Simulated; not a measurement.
SbSI (Pnma, No. 62)

These are r²SCAN+rVV10 (plane waves, PAW) values and carry that method's errors.

Run with plane-wave cutoff 560 eV, 4×8×4 k mesh (along the axes of the cell as run), Fermi–Dirac smearing 0.01 eV, scalar-relativistic PAW data made under PBE.

Cell: relaxed at this level.

```yaml
band_gap: 1.89 eV
smallest_direct_gap_on_the_k_points_sampled: 2.02 eV
"Γ–Γ gap": 2.39 eV
```

Measured, for comparison: band gap 1.88 eV (temperature not stated, no zero-point or thermal correction, indirect; as tabulated in Butler et al. (2014), arXiv:1412.6929).

Spin–orbit coupling is not included.

The program is a code for electronic structure.
